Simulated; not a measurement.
Spinel CdIn₂S₄ was calculated with BLYP (plane waves, PAW).

Run with plane-wave cutoff 520 eV, 6×6×6 k mesh, Fermi–Dirac smearing 0.01 eV, scalar-relativistic PAW data made under PBE.

Energies at three volumes about the minimum:

```csv
V (Å³/atom),E − E_lowest (meV/atom)
24.782,1.78
25.287,0.00
25.793,1.63
```

Question: Fit a parabola by hand: where is the minimum, what lattice constant follows, and what is the bulk modulus?

Answer: Slopes: (0.00 − 1.78)/(25.287 − 24.782) = -3.525 and (1.63 − 0.00)/(25.793 − 25.287) = 3.221 meV/Å³. Curvature E″ = 2 × (3.221 − (-3.525))/(25.793 − 24.782) = 13.345 meV/Å⁶. From the middle of the first interval, the slope vanishes at V0 = 25.0345 − (-3.525)/13.345 = 25.299 Å³/atom. B = V0 E″ = 25.299 × 13.345 meV/Å³ × 0.1602 GPa per meV/Å³ = 54.1 GPa. With 56 atoms in the cube, a = (56 × 25.299)^(1/3) = 11.231 Å. The full Birch–Murnaghan fit to all volumes gives V0 = 25.289 Å³/atom and B0 = 53.9 GPa.

Shape and atoms are relaxed at each volume.

Measured, for comparison: bulk modulus 78 GPa (temperature not stated, no zero-point or thermal correction, high-pressure X-ray diffraction (their note d); as tabulated in Krasnenko and Brik (2014), arXiv:1310.3228); lattice constant a 10.838 Å (temperature not stated, no zero-point or thermal correction; as tabulated in Krasnenko and Brik (2014), arXiv:1310.3228). Computed (rounded) less measured: bulk modulus -31 %.

Note: the cell is over a tenth larger than the published one: the level's own overestimate first of all, though another phase or state, or a fault of the published cell, is possible; the bulk modulus comes from volumes at which shape and atoms were relaxed.
